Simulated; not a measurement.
# BH₃O (triplet): wB97M-V, B2PLYP, RPA-PBE over a scan of the distance B1–H4 along a hydrogen transfer, cc-pVDZ, part 2 of 3

Gaussian basis; cc-pVDZ, all electrons in the functionals, frozen cores in the correlation of double hybrids and RPA. Earlier steps stand in the parts before.

## (9) wB97M-V, 1.478 Å

Contents of in.yaml:

```yaml
crystal:
  periodic: [false, false, false]
  atoms:
    - {symbol: B, position_ang: [-1.358885, 0.000000, 0.000000]}
    - {symbol: H, position_ang: [-1.955619, 1.033571, 0.000000]}
    - {symbol: H, position_ang: [-1.955619, -1.033571, 0.000000]}
    - {symbol: H, position_ang: [0.119115, 0.000000, 0.000000]}
    - {symbol: O, position_ang: [1.157115, 0.000000, 0.000000]}
basis:
  gaussian: {orbitals: cc-pVDZ}
magnetization: {spin_polarized: true, initial_magnetization: 2}
hamiltonian: {xc: {name: wB97M-V}}
output: {forces: true, orbitals: {seedname: orbitals}}
```

Started as:

```console
> dft run in.yaml --threads 1 --pin off --events-out ev --progress --plain --max-ram 2393MiB
```

Output:

```text
Functional definition: wB97M-V
  name "wB97M-V"
  cite "Mardirossian & Head-Gordon, J. Chem. Phys. 144, 214110 (2016) doi:10.1063/1.4952647"
  cite "Becke, J. Chem. Phys. 107, 8554 (1997) doi:10.1063/1.475007"
  cite "Vydrov & Van Voorhis, J. Chem. Phys. 133, 244103 (2010) doi:10.1063/1.3521275"
  # Of w^i u^j: cxij and so on, Table III.
  parameter omega = 0.3/bohr
  parameter cx = 0.15
  parameter cx01 = 1.007
  parameter cx10 = 0.259
  parameter css00 = 0.443
  parameter css04 = -1.437
  parameter css10 = -4.535
  parameter css20 = -3.390
  parameter css43 = 4.278
  parameter cos00 = 1.000
  parameter cos10 = 1.358
  parameter cos20 = 2.924
  parameter cos21 = -8.812
  parameter cos60 = -1.390
  parameter cos61 = 9.142
  parameter b = 6.0
  parameter c = 0.01
  gx(w, u) = 1 - cx + cx01*u + cx10*w
  gss(w, u) = css00 + css04*u^4 + css10*w + css20*w^2 + css43*w^4*u^3
  gos(w, u) = cos00 + cos10*w + (cos20 + cos21*u)*w^2 + (cos60 + cos61*u)*w^6
  exchange = spin_sum(e_x_unif_sr(omega)*gx(b97_w, b97_u_x)) + cx*exact_x_sr(omega) + exact_x_lr(omega)
  correlation = spin_sum(e_c_pw_mod_same_spin*gss(b97_w, b97_u_same))
      + integral(e_c_pw_mod_opposite_spin*gos(b97_w_opposite, b97_u_opposite)) + vv10(b, c)
388 factors; integrals over basis functions are off by at most 1.3e-3 eV
131 factors; integrals over basis functions are off by at most 2.5e-5 eV
mean field evaluation 1: about -2763.5119 eV, gradient 1.5e1 eV
mean field evaluation 2: about -2763.9366 eV, gradient 1.4e1 eV
mean field evaluation 4: about -2764.7273 eV, gradient 3.1e-1 eV
mean field evaluation 8: about -2764.7297 eV, gradient 2.5e-2 eV
mean field evaluation 16: about -2764.7297 eV, gradient 3.9e-5 eV
mean field -2764.72974013 eV, -101.6019439487 hartree, gradient 2.2e-6 eV, S^2 2.005490; 1 other end points of the search recorded, 0 dependent functions left out
the calculation of the forces begins
reference -2764.72976961 eV, -101.6019450321 hartree; 9, 7 occupied and 34, 36 virtual orbitals, 388 factors
Total energy: -2764.72976961 eV, -101.6019450321 hartree
Atom 0 at    -1.358885     0.000000     0.000000 Å, force    -1.397807    -0.000000     0.000000 eV/Å
Atom 1 at    -1.955619     1.033571     0.000000 Å, force     0.193818     0.338602     0.000000 eV/Å
Atom 2 at    -1.955619    -1.033571     0.000000 Å, force     0.193818    -0.338602    -0.000000 eV/Å
Atom 3 at     0.119115     0.000000     0.000000 Å, force    -0.655542     0.000000     0.000000 eV/Å
Atom 4 at     1.157115     0.000000     0.000000 Å, force     1.665714     0.000000    -0.000000 eV/Å
Dipole moment:    -0.379193     0.000000    -0.000000 e Å
```

Wall time 8 s (1 thread of Arm Neoverse V2, shared host).

From the report: ⟨S²⟩ of the determinant 2.005 (pure triplet: 2.00).

From 1.194 Å: +0.038 eV.

## (10) wB97M-V, 1.526 Å

Contents of in.yaml:

```yaml
crystal:
  periodic: [false, false, false]
  atoms:
    - {symbol: B, position_ang: [-1.360507, 0.000000, 0.000000]}
    - {symbol: H, position_ang: [-1.957240, 1.033571, 0.000000]}
    - {symbol: H, position_ang: [-1.957240, -1.033571, 0.000000]}
    - {symbol: H, position_ang: [0.165493, 0.000000, 0.000000]}
    - {symbol: O, position_ang: [1.155493, 0.000000, 0.000000]}
basis:
  gaussian: {orbitals: cc-pVDZ}
magnetization: {spin_polarized: true, initial_magnetization: 2}
hamiltonian: {xc: {name: wB97M-V}}
output: {forces: true, orbitals: {seedname: orbitals}}
```

Launched as before.

Output:

```text
Functional definition: wB97M-V
  name "wB97M-V"
  cite "Mardirossian & Head-Gordon, J. Chem. Phys. 144, 214110 (2016) doi:10.1063/1.4952647"
  cite "Becke, J. Chem. Phys. 107, 8554 (1997) doi:10.1063/1.475007"
  cite "Vydrov & Van Voorhis, J. Chem. Phys. 133, 244103 (2010) doi:10.1063/1.3521275"
  # Of w^i u^j: cxij and so on, Table III.
  parameter omega = 0.3/bohr
  parameter cx = 0.15
  parameter cx01 = 1.007
  parameter cx10 = 0.259
  parameter css00 = 0.443
  parameter css04 = -1.437
  parameter css10 = -4.535
  parameter css20 = -3.390
  parameter css43 = 4.278
  parameter cos00 = 1.000
  parameter cos10 = 1.358
  parameter cos20 = 2.924
  parameter cos21 = -8.812
  parameter cos60 = -1.390
  parameter cos61 = 9.142
  parameter b = 6.0
  parameter c = 0.01
  gx(w, u) = 1 - cx + cx01*u + cx10*w
  gss(w, u) = css00 + css04*u^4 + css10*w + css20*w^2 + css43*w^4*u^3
  gos(w, u) = cos00 + cos10*w + (cos20 + cos21*u)*w^2 + (cos60 + cos61*u)*w^6
  exchange = spin_sum(e_x_unif_sr(omega)*gx(b97_w, b97_u_x)) + cx*exact_x_sr(omega) + exact_x_lr(omega)
  correlation = spin_sum(e_c_pw_mod_same_spin*gss(b97_w, b97_u_same))
      + integral(e_c_pw_mod_opposite_spin*gos(b97_w_opposite, b97_u_opposite)) + vv10(b, c)
388 factors; integrals over basis functions are off by at most 1.4e-3 eV
131 factors; integrals over basis functions are off by at most 2.5e-5 eV
mean field evaluation 1: about -2763.2727 eV, gradient 1.6e1 eV
mean field evaluation 2: about -2763.7779 eV, gradient 1.5e1 eV
mean field evaluation 4: about -2764.6744 eV, gradient 3.7e-1 eV
mean field evaluation 8: about -2764.6767 eV, gradient 2.4e-2 eV
mean field evaluation 16: about -2764.6767 eV, gradient 2.4e-5 eV
mean field -2764.67671985 eV, -101.5999954892 hartree, gradient 3.2e-6 eV, S^2 2.004637; 1 other end points of the search recorded, 0 dependent functions left out
the calculation of the forces begins
reference -2764.67674935 eV, -101.5999965733 hartree; 9, 7 occupied and 34, 36 virtual orbitals, 388 factors
Total energy: -2764.67674935 eV, -101.5999965733 hartree
Atom 0 at    -1.360507     0.000000     0.000000 Å, force    -1.558511    -0.000000     0.000000 eV/Å
Atom 1 at    -1.957240     1.033571     0.000000 Å, force     0.200116     0.355331     0.000000 eV/Å
Atom 2 at    -1.957240    -1.033571     0.000000 Å, force     0.200116    -0.355331    -0.000000 eV/Å
Atom 3 at     0.165493     0.000000     0.000000 Å, force    -1.668008     0.000000    -0.000000 eV/Å
Atom 4 at     1.155493     0.000000     0.000000 Å, force     2.826288     0.000000    -0.000000 eV/Å
Dipole moment:    -0.383066    -0.000000    -0.000000 e Å
```

Wall time 7.5 s (1 thread of Arm Neoverse V2, shared host).

From the report: ⟨S²⟩ of the determinant 2.005 (pure triplet: 2.00).

From 1.194 Å: +0.091 eV.

## (11) B2PLYP, 1.110 Å

Contents of in.yaml:

```yaml
crystal:
  periodic: [false, false, false]
  atoms:
    - {symbol: B, position_ang: [-1.346453, 0.000000, 0.000000]}
    - {symbol: H, position_ang: [-1.943186, 1.033571, 0.000000]}
    - {symbol: H, position_ang: [-1.943186, -1.033571, 0.000000]}
    - {symbol: H, position_ang: [-0.236453, 0.000000, 0.000000]}
    - {symbol: O, position_ang: [1.169547, 0.000000, 0.000000]}
basis:
  gaussian: {orbitals: cc-pVDZ}
magnetization: {spin_polarized: true, initial_magnetization: 2}
hamiltonian: {xc: {name: B2PLYP}}
correlation: {electrons: outside_noble_gas}
```

Same command.

Output (excerpt; [...] marks lines left out):

```text
Functional definition: B2PLYP
  name "B2PLYP"
  cite "Grimme, J. Chem. Phys. 124, 034108 (2006) doi:10.1063/1.2148954"
  cite "Becke, Phys. Rev. A 38, 3098 (1988) doi:10.1103/PhysRevA.38.3098"
  cite "Lee, Yang & Parr, Phys. Rev. B 37, 785 (1988) doi:10.1103/PhysRevB.37.785"
[...]
386 factors; integrals over basis functions are off by at most 1.3e-3 eV
[...]
mean field -2761.56530615 eV, -101.4856531448 hartree, gradient 7.4e-6 eV, S^2 2.007971; 4 other end points of the search recorded, 0 dependent functions left out
2 core orbitals not correlated: weight in the atoms' cores, before any rotation towards them, 1.000 or more for the frozen orbitals, at most 0.000 for the correlated occupied ones
reference -2761.56541942 eV, -101.4856573073 hartree; 7, 5 occupied and 34, 36 virtual orbitals, 386 factors
second order -6.89313303 eV of doubles, -0.00000000 eV of singles
Total energy: -2763.42656534 eV, -101.5540531583 hartree
```

It took 2.2 s on 1 thread of Arm Neoverse V2, shared host.

From the report: ⟨S²⟩ of the determinant 2.008 (pure triplet: 2.00).

## (12) B2PLYP, 1.194 Å

Contents of in.yaml:

```yaml
crystal:
  periodic: [false, false, false]
  atoms:
    - {symbol: B, position_ang: [-1.349272, 0.000000, 0.000000]}
    - {symbol: H, position_ang: [-1.946006, 1.033571, 0.000000]}
    - {symbol: H, position_ang: [-1.946006, -1.033571, 0.000000]}
    - {symbol: H, position_ang: [-0.155807, 0.000000, 0.000000]}
    - {symbol: O, position_ang: [1.166728, 0.000000, 0.000000]}
basis:
  gaussian: {orbitals: cc-pVDZ}
magnetization: {spin_polarized: true, initial_magnetization: 2}
hamiltonian: {xc: {name: B2PLYP}}
correlation: {electrons: outside_noble_gas}
```

Same command.

Output (excerpt; [...] marks lines left out):

```text
Functional definition: B2PLYP
  name "B2PLYP"
  cite "Grimme, J. Chem. Phys. 124, 034108 (2006) doi:10.1063/1.2148954"
  cite "Becke, Phys. Rev. A 38, 3098 (1988) doi:10.1103/PhysRevA.38.3098"
  cite "Lee, Yang & Parr, Phys. Rev. B 37, 785 (1988) doi:10.1103/PhysRevB.37.785"
[...]
388 factors; integrals over basis functions are off by at most 1.2e-3 eV
[...]
mean field -2761.62219094 eV, -101.4877436223 hartree, gradient 2.0e-6 eV, S^2 2.010802; 4 other end points of the search recorded, 0 dependent functions left out
2 core orbitals not correlated: weight in the atoms' cores, before any rotation towards them, 1.000 or more for the frozen orbitals, at most 0.000 for the correlated occupied ones
reference -2761.62230330 eV, -101.4877477514 hartree; 7, 5 occupied and 34, 36 virtual orbitals, 388 factors
second order -7.09668337 eV of doubles, -0.00000000 eV of singles
Total energy: -2763.53840781 eV, -101.5581632934 hartree
```

Run time: 2.2 s. Hardware: 1 thread of Arm Neoverse V2, shared host.

From the report: ⟨S²⟩ of the determinant 2.011 (pure triplet: 2.00).

## (13) B2PLYP, 1.241 Å

Contents of in.yaml:

```yaml
crystal:
  periodic: [false, false, false]
  atoms:
    - {symbol: B, position_ang: [-1.350878, 0.000000, 0.000000]}
    - {symbol: H, position_ang: [-1.947612, 1.033571, 0.000000]}
    - {symbol: H, position_ang: [-1.947612, -1.033571, 0.000000]}
    - {symbol: H, position_ang: [-0.109878, 0.000000, 0.000000]}
    - {symbol: O, position_ang: [1.165122, 0.000000, 0.000000]}
basis:
  gaussian: {orbitals: cc-pVDZ}
magnetization: {spin_polarized: true, initial_magnetization: 2}
hamiltonian: {xc: {name: B2PLYP}}
correlation: {electrons: outside_noble_gas}
```

The command is unchanged.

Output (excerpt; [...] marks lines left out):

```text
Functional definition: B2PLYP
  name "B2PLYP"
  cite "Grimme, J. Chem. Phys. 124, 034108 (2006) doi:10.1063/1.2148954"
  cite "Becke, Phys. Rev. A 38, 3098 (1988) doi:10.1103/PhysRevA.38.3098"
  cite "Lee, Yang & Parr, Phys. Rev. B 37, 785 (1988) doi:10.1103/PhysRevB.37.785"
[...]
388 factors; integrals over basis functions are off by at most 1.2e-3 eV
[...]
mean field -2761.60067168 eV, -101.4869528041 hartree, gradient 2.4e-6 eV, S^2 2.012658; 2 other end points of the search recorded, 0 dependent functions left out
2 core orbitals not correlated: weight in the atoms' cores, before any rotation towards them, 1.000 or more for the frozen orbitals, at most 0.000 for the correlated occupied ones
reference -2761.60078356 eV, -101.4869569156 hartree; 7, 5 occupied and 34, 36 virtual orbitals, 388 factors
second order -7.21809070 eV of doubles, -0.00000000 eV of singles
Total energy: -2763.54966805 eV, -101.5585770995 hartree
```

It took 2.1 s on 1 thread of Arm Neoverse V2, shared host.

From the report: ⟨S²⟩ of the determinant 2.013 (pure triplet: 2.00).

From 1.194 Å: -0.011 eV.

## (14) B2PLYP, 1.288 Å

Contents of in.yaml:

```yaml
crystal:
  periodic: [false, false, false]
  atoms:
    - {symbol: B, position_ang: [-1.352466, 0.000000, 0.000000]}
    - {symbol: H, position_ang: [-1.949200, 1.033571, 0.000000]}
    - {symbol: H, position_ang: [-1.949200, -1.033571, 0.000000]}
    - {symbol: H, position_ang: [-0.064466, 0.000000, 0.000000]}
    - {symbol: O, position_ang: [1.163534, 0.000000, 0.000000]}
basis:
  gaussian: {orbitals: cc-pVDZ}
magnetization: {spin_polarized: true, initial_magnetization: 2}
hamiltonian: {xc: {name: B2PLYP}}
correlation: {electrons: outside_noble_gas}
```

Same command.

Output (excerpt; [...] marks lines left out):

```text
Functional definition: B2PLYP
  name "B2PLYP"
  cite "Grimme, J. Chem. Phys. 124, 034108 (2006) doi:10.1063/1.2148954"
  cite "Becke, Phys. Rev. A 38, 3098 (1988) doi:10.1103/PhysRevA.38.3098"
  cite "Lee, Yang & Parr, Phys. Rev. B 37, 785 (1988) doi:10.1103/PhysRevB.37.785"
[...]
388 factors; integrals over basis functions are off by at most 1.2e-3 eV
[...]
mean field -2761.56624709 eV, -101.4856877236 hartree, gradient 2.6e-6 eV, S^2 2.014249; 2 other end points of the search recorded, 0 dependent functions left out
2 core orbitals not correlated: weight in the atoms' cores, before any rotation towards them, 1.000 or more for the frozen orbitals, at most 0.000 for the correlated occupied ones
reference -2761.56635853 eV, -101.4856918192 hartree; 7, 5 occupied and 34, 36 virtual orbitals, 388 factors
second order -7.33088986 eV of doubles, -0.00000000 eV of singles
Total energy: -2763.54569880 eV, -101.5584312322 hartree
```

Wall time 2.1 s (1 thread of Arm Neoverse V2, shared host).

From the report: ⟨S²⟩ of the determinant 2.014 (pure triplet: 2.00).

From 1.194 Å: -0.007 eV.

## (15) B2PLYP, 1.336 Å

Contents of in.yaml:

```yaml
crystal:
  periodic: [false, false, false]
  atoms:
    - {symbol: B, position_ang: [-1.354088, 0.000000, 0.000000]}
    - {symbol: H, position_ang: [-1.950821, 1.033571, 0.000000]}
    - {symbol: H, position_ang: [-1.950821, -1.033571, 0.000000]}
    - {symbol: H, position_ang: [-0.018088, 0.000000, 0.000000]}
    - {symbol: O, position_ang: [1.161912, 0.000000, 0.000000]}
basis:
  gaussian: {orbitals: cc-pVDZ}
magnetization: {spin_polarized: true, initial_magnetization: 2}
hamiltonian: {xc: {name: B2PLYP}}
correlation: {electrons: outside_noble_gas}
```

Launched as before.

Output (excerpt; [...] marks lines left out):

```text
Functional definition: B2PLYP
  name "B2PLYP"
  cite "Grimme, J. Chem. Phys. 124, 034108 (2006) doi:10.1063/1.2148954"
  cite "Becke, Phys. Rev. A 38, 3098 (1988) doi:10.1103/PhysRevA.38.3098"
  cite "Lee, Yang & Parr, Phys. Rev. B 37, 785 (1988) doi:10.1103/PhysRevB.37.785"
[...]
388 factors; integrals over basis functions are off by at most 1.2e-3 eV
[...]
mean field -2761.53383976 eV, -101.4844967763 hartree, gradient 2.5e-6 eV, S^2 2.015104; 2 other end points of the search recorded, 0 dependent functions left out
2 core orbitals not correlated: weight in the atoms' cores, before any rotation towards them, 1.000 or more for the frozen orbitals, at most 0.000 for the correlated occupied ones
reference -2761.53395083 eV, -101.4845008580 hartree; 7, 5 occupied and 34, 36 virtual orbitals, 388 factors
second order -7.42549534 eV of doubles, -0.00000000 eV of singles
Total energy: -2763.53883457 eV, -101.5581789765 hartree
```

Run time: 2.2 s. Hardware: 1 thread of Arm Neoverse V2, shared host.

From the report: ⟨S²⟩ of the determinant 2.015 (pure triplet: 2.00).

From 1.194 Å: 0.000 eV.

## (16) B2PLYP, 1.383 Å

Contents of in.yaml:

```yaml
crystal:
  periodic: [false, false, false]
  atoms:
    - {symbol: B, position_ang: [-1.355676, 0.000000, 0.000000]}
    - {symbol: H, position_ang: [-1.952409, 1.033571, 0.000000]}
    - {symbol: H, position_ang: [-1.952409, -1.033571, 0.000000]}
    - {symbol: H, position_ang: [0.027324, 0.000000, 0.000000]}
    - {symbol: O, position_ang: [1.160324, 0.000000, 0.000000]}
basis:
  gaussian: {orbitals: cc-pVDZ}
magnetization: {spin_polarized: true, initial_magnetization: 2}
hamiltonian: {xc: {name: B2PLYP}}
correlation: {electrons: outside_noble_gas}
```

The command is unchanged.

Output (excerpt; [...] marks lines left out):

```text
Functional definition: B2PLYP
  name "B2PLYP"
  cite "Grimme, J. Chem. Phys. 124, 034108 (2006) doi:10.1063/1.2148954"
  cite "Becke, Phys. Rev. A 38, 3098 (1988) doi:10.1103/PhysRevA.38.3098"
  cite "Lee, Yang & Parr, Phys. Rev. B 37, 785 (1988) doi:10.1103/PhysRevB.37.785"
[...]
388 factors; integrals over basis functions are off by at most 1.2e-3 eV
[...]
mean field -2761.51405512 eV, -101.4837697042 hartree, gradient 2.4e-6 eV, S^2 2.014804; 2 other end points of the search recorded, 0 dependent functions left out
2 core orbitals not correlated: weight in the atoms' cores, before any rotation towards them, 1.000 or more for the frozen orbitals, at most 0.000 for the correlated occupied ones
reference -2761.51416590 eV, -101.4837737753 hartree; 7, 5 occupied and 34, 36 virtual orbitals, 388 factors
second order -7.48494704 eV of doubles, -0.00000000 eV of singles
Total energy: -2763.53510160 eV, -101.5580417925 hartree
```

Wall time 2.1 s (1 thread of Arm Neoverse V2, shared host).

From the report: ⟨S²⟩ of the determinant 2.015 (pure triplet: 2.00).

From 1.194 Å: +0.003 eV.

## (17) B2PLYP, 1.431 Å

Contents of in.yaml:

```yaml
crystal:
  periodic: [false, false, false]
  atoms:
    - {symbol: B, position_ang: [-1.357297, 0.000000, 0.000000]}
    - {symbol: H, position_ang: [-1.954031, 1.033571, 0.000000]}
    - {symbol: H, position_ang: [-1.954031, -1.033571, 0.000000]}
    - {symbol: H, position_ang: [0.073703, 0.000000, 0.000000]}
    - {symbol: O, position_ang: [1.158703, 0.000000, 0.000000]}
basis:
  gaussian: {orbitals: cc-pVDZ}
magnetization: {spin_polarized: true, initial_magnetization: 2}
hamiltonian: {xc: {name: B2PLYP}}
correlation: {electrons: outside_noble_gas}
```

The command is unchanged.

Output (excerpt; [...] marks lines left out):

```text
Functional definition: B2PLYP
  name "B2PLYP"
  cite "Grimme, J. Chem. Phys. 124, 034108 (2006) doi:10.1063/1.2148954"
  cite "Becke, Phys. Rev. A 38, 3098 (1988) doi:10.1103/PhysRevA.38.3098"
  cite "Lee, Yang & Parr, Phys. Rev. B 37, 785 (1988) doi:10.1103/PhysRevB.37.785"
[...]
388 factors; integrals over basis functions are off by at most 1.2e-3 eV
[...]
mean field -2761.50573924 eV, -101.4834641013 hartree, gradient 2.6e-6 eV, S^2 2.013389; 2 other end points of the search recorded, 0 dependent functions left out
2 core orbitals not correlated: weight in the atoms' cores, before any rotation towards them, 1.000 or more for the frozen orbitals, at most 0.000 for the correlated occupied ones
reference -2761.50584982 eV, -101.4834681649 hartree; 7, 5 occupied and 34, 36 virtual orbitals, 388 factors
second order -7.50343690 eV of doubles, -0.00000000 eV of singles
Total energy: -2763.53177778 eV, -101.5579196443 hartree
```

Run time: 2.1 s. Hardware: 1 thread of Arm Neoverse V2, shared host.

From the report: ⟨S²⟩ of the determinant 2.013 (pure triplet: 2.00).

From 1.194 Å: +0.007 eV.

## (18) B2PLYP, 1.478 Å

Contents of in.yaml:

```yaml
crystal:
  periodic: [false, false, false]
  atoms:
    - {symbol: B, position_ang: [-1.358885, 0.000000, 0.000000]}
    - {symbol: H, position_ang: [-1.955619, 1.033571, 0.000000]}
    - {symbol: H, position_ang: [-1.955619, -1.033571, 0.000000]}
    - {symbol: H, position_ang: [0.119115, 0.000000, 0.000000]}
    - {symbol: O, position_ang: [1.157115, 0.000000, 0.000000]}
basis:
  gaussian: {orbitals: cc-pVDZ}
magnetization: {spin_polarized: true, initial_magnetization: 2}
hamiltonian: {xc: {name: B2PLYP}}
correlation: {electrons: outside_noble_gas}
```

Launched as before.

Output (excerpt; [...] marks lines left out):

```text
Functional definition: B2PLYP
  name "B2PLYP"
  cite "Grimme, J. Chem. Phys. 124, 034108 (2006) doi:10.1063/1.2148954"
  cite "Becke, Phys. Rev. A 38, 3098 (1988) doi:10.1103/PhysRevA.38.3098"
  cite "Lee, Yang & Parr, Phys. Rev. B 37, 785 (1988) doi:10.1103/PhysRevB.37.785"
[...]
388 factors; integrals over basis functions are off by at most 1.3e-3 eV
[...]
mean field -2761.49748454 eV, -101.4831607465 hartree, gradient 9.8e-6 eV, S^2 2.011390; 2 other end points of the search recorded, 0 dependent functions left out
2 core orbitals not correlated: weight in the atoms' cores, before any rotation towards them, 1.000 or more for the frozen orbitals, at most 0.000 for the correlated occupied ones
reference -2761.49759499 eV, -101.4831648057 hartree; 7, 5 occupied and 34, 36 virtual orbitals, 388 factors
second order -7.48077882 eV of doubles, -0.00000000 eV of singles
Total energy: -2763.51740528 eV, -101.5573914645 hartree
```

Run time: 2 s. Hardware: 1 thread of Arm Neoverse V2, shared host.

From the report: ⟨S²⟩ of the determinant 2.011 (pure triplet: 2.00).

From 1.194 Å: +0.021 eV.

## (19) B2PLYP, 1.526 Å

Contents of in.yaml:

```yaml
crystal:
  periodic: [false, false, false]
  atoms:
    - {symbol: B, position_ang: [-1.360507, 0.000000, 0.000000]}
    - {symbol: H, position_ang: [-1.957240, 1.033571, 0.000000]}
    - {symbol: H, position_ang: [-1.957240, -1.033571, 0.000000]}
    - {symbol: H, position_ang: [0.165493, 0.000000, 0.000000]}
    - {symbol: O, position_ang: [1.155493, 0.000000, 0.000000]}
basis:
  gaussian: {orbitals: cc-pVDZ}
magnetization: {spin_polarized: true, initial_magnetization: 2}
hamiltonian: {xc: {name: B2PLYP}}
correlation: {electrons: outside_noble_gas}
```

Launched as before.

Output (excerpt; [...] marks lines left out):

```text
Functional definition: B2PLYP
  name "B2PLYP"
  cite "Grimme, J. Chem. Phys. 124, 034108 (2006) doi:10.1063/1.2148954"
  cite "Becke, Phys. Rev. A 38, 3098 (1988) doi:10.1103/PhysRevA.38.3098"
  cite "Lee, Yang & Parr, Phys. Rev. B 37, 785 (1988) doi:10.1103/PhysRevB.37.785"
[...]
388 factors; integrals over basis functions are off by at most 1.4e-3 eV
[...]
mean field -2761.46485423 eV, -101.4819616050 hartree, gradient 2.3e-6 eV, S^2 2.009309; 2 other end points of the search recorded, 0 dependent functions left out
2 core orbitals not correlated: weight in the atoms' cores, before any rotation towards them, 1.000 or more for the frozen orbitals, at most 0.000 for the correlated occupied ones
reference -2761.46496462 eV, -101.4819656617 hartree; 7, 5 occupied and 34, 36 virtual orbitals, 388 factors
second order -7.42447478 eV of doubles, -0.00000000 eV of singles
Total energy: -2763.46957281 eV, -101.5556336539 hartree
```

It took 2 s on 1 thread of Arm Neoverse V2, shared host.

From the report: ⟨S²⟩ of the determinant 2.009 (pure triplet: 2.00).

From 1.194 Å: +0.069 eV.

[end of part 2 of 3]
